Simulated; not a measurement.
In HSE06 (plane waves, PAW), SiC in the wurtzite structure (P6_3mc) relaxes to a = 3.071 Å, c = 5.036 Å. Si has 4 nearest neighbours from 1.88 Å (tetrahedral); C has 4 nearest neighbours from 1.88 Å (tetrahedral).

It is gapped at this level: 3.17 eV (indirect). The valence maximum lies at Γ and the conduction minimum at K (2 equivalent valleys).

The bulk modulus is 233 GPa. Bader charges are Si +2.86, C -2.86 e.

Measured, for comparison: gap (eV) 3.33 [temperature not stated; as given in Daiki Deguchi, Kazunori Sato, Hiori Kino et al., Japanese Journal of Applied Physics (2016), arXiv:1512.06930] against 3.17; a (Å) 3.076 [room temperature; as given in Beate Paulus, Fa-Jian Shi, Hermann Stoll, Journal of Physics Condensed Matter (1997), arXiv:cond-mat/9701136] against 3.071; c (Å) 5.048 [room temperature; as given in Beate Paulus, Fa-Jian Shi, Hermann Stoll, Journal of Physics Condensed Matter (1997), arXiv:cond-mat/9701136] against 5.036. The calculation is for a static lattice.

The HSE06 relaxation kept the symmetry of its start. The hybrid was solved on a coarse mesh, the path and, where they were found, the r²SCAN edge points; its band edges are the extreme levels among these.

Potentials: the earlier of the program's two PAW sets. The files were generated under PBE; for other functionals the program regenerates the frozen cores, and for LDA and PBEsol the local potential too.
